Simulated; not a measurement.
In the unnamed program at the PBEsol level (PAW), CoP in the orthorhombic phase (Pnma; Co on 4c, P on 4c) relaxes to a = 5.003 Å, b = 3.232 Å, c = 5.468 Å. Against the elements it lies at -0.72 eV/atom, with no fitted shifts.

Electronic character: metallic (no gap).

An equation-of-state fit gives a bulk modulus of 220 GPa. The elastic constants imply a Debye temperature near 627 K. The highest mode at Γ lies at 446 cm⁻¹.

Measured, for comparison: ΔH_f (eV/atom) -0.65 [room temperature; 298 K; as given in Amanda Wang, Ryan Kingsbury, Matthew McDermott et al., Scientific Reports (2021), doi:10.1038/s41598-021-94550-5] against -0.72. The calculation is for a static lattice.

The first step of the workflow began from a Materials Project structure, measured or hypothetical; the Crystallography Open Database files this formula in space group No. 62, but the cells were not matched. Its standing as an ambient phase is unchecked. Symmetry was held in the PBEsol relaxation; its stability against distortions is not shown here. No spin polarisation was allowed. As this level gives no gap, shear constants depend on the k-mesh and smearing (Fermi–Dirac, 0.1 eV here). As this level gives no gap, phonon frequencies hold no LO–TO term and depend on the k-mesh and smearing (Fermi–Dirac, 0.1 eV here). On the denser mesh and wider smearing of the elastic run this cell carries a stress of 0.5 GPa. The references are the lowest solids computed at this level, not always the standard phases.

Potentials: the later of the program's two PAW sets.
